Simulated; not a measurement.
Here is the system:

EuO:
```cif
data_EuO
_chemical_formula_sum 'O1 Eu1'
_space_group_name_H-M_alt 'P 1'
_space_group_IT_number 1
_cell_length_a 3.51299
_cell_length_b 3.51299
_cell_length_c 3.51299
_cell_angle_alpha 60.000
_cell_angle_beta 60.000
_cell_angle_gamma 60.000
loop_
_space_group_symop_operation_xyz
  'x, y, z'
loop_
_atom_site_label
_atom_site_type_symbol
_atom_site_fract_x
_atom_site_fract_y
_atom_site_fract_z
_atom_site_occupancy
O1 O 0.00000 0.00000 0.00000 1
Eu1 Eu 0.50000 0.50000 0.50000 1
```
The run started spin-polarised and ended ferromagnetic.

This is the PBEsol-relaxed structure.

**Question.** All from PBEsol in a plane-wave PAW code, unless another level is named. Predict the electronic character.

**Answer.** metallic (no gap).

**Question.** Give the density of states at the Fermi level.

**Answer.** 0.76 states/eV per atom (mean over ±0.08 eV).

**Question.** Predict the formation energy from the elements (no fitted shifts).

**Answer.** -2.90 eV/atom.

Space group Fm-3m (rock salt). Symmetry was held in the PBEsol relaxation. Spin order of the final state: ferromagnetic, chosen from 3 collinear starts compared on coarse meshes (ties went to the first, and starts can fall back to one state), not a proven ground state. Textbook magnetic order: ferromagnetic. The 4f shell is in the valence, and the state reached may lie above the lowest one. No Hubbard U is applied. The measured gap is 1.12 eV (compiled measured gap; kind and temperature not stated; temperature not stated; sources disagree; as given in Manish Kothakonda, Aaron D. Kaplan, Eric B. Isaacs et al., ACS Materials Au (2022), arXiv:2208.02841), which this level misses. The references are the lowest solids computed at this level, not always the standard phases (solids in place of the gases). Spin–orbit coupling is left out wherever it is not named.

Potentials: the later of the program's two PAW sets.
